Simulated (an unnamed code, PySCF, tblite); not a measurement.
## How well does each level of theory give the lattice parameter a of zinc-blende BP?

Reference value: 4.525 Å (measured, static lattice: zero-point anharmonic expansion removed; as tabulated in Mejia-Rodriguez and Trickey (2018), arXiv:1807.09216).

| level (code) | value (Å) |
|---|---|
| GFN1-xTB (tblite) | (withheld) |
| LDA (unnamed code) | (withheld) |
| PBE (unnamed code) | 4.548 |
| PBE-D4 (unnamed code) | 4.504 |
| r²SCAN+rVV10 (unnamed code) | 4.531 |
| PBE0 (unnamed code) | 4.523 |
| Hartree–Fock (PySCF) | 4.577 ± 0.02 |

Some entries are withheld; supply them.


- GFN1-xTB (tblite), value (Å): 4.574
- LDA (unnamed code), value (Å): 4.490

Errors against the reference: GFN1-xTB +1.08 %, LDA -0.77 %, PBE +0.51 %, PBE-D4 -0.46 %, r²SCAN+rVV10 +0.13 %, PBE0 -0.04 %, Hartree–Fock +1.15 %.

Nearest, and too close to rank with a margin of 0.10 % (twice that across the reference) picked here for doubts on the reference and the settings: PBE0 (-0.04 %), r²SCAN+rVV10 (+0.13 %). Farthest off, and too close to rank: Hartree–Fock (+1.15 %), GFN1-xTB (+1.08 %). Within 0.3 %: r²SCAN+rVV10, PBE0. The least costly first-principles kind among them: DFT without exact exchange (r²SCAN+rVV10).

A ± on a computed value is a rough bar: the spread of its extrapolation, a floor set from checks against published values, or a statistical error. GFN1-xTB: the method was fitted mainly to molecules. GFN1-xTB: the run uses a supercell at the zone centre in place of a k mesh. Cutoffs and k meshes differ between the levels. The unnamed code's density-functional and Hartree–Fock values are scalar-relativistic unless marked +SOC, with PAW data made under PBE.

Differences are worked out from the printed values.
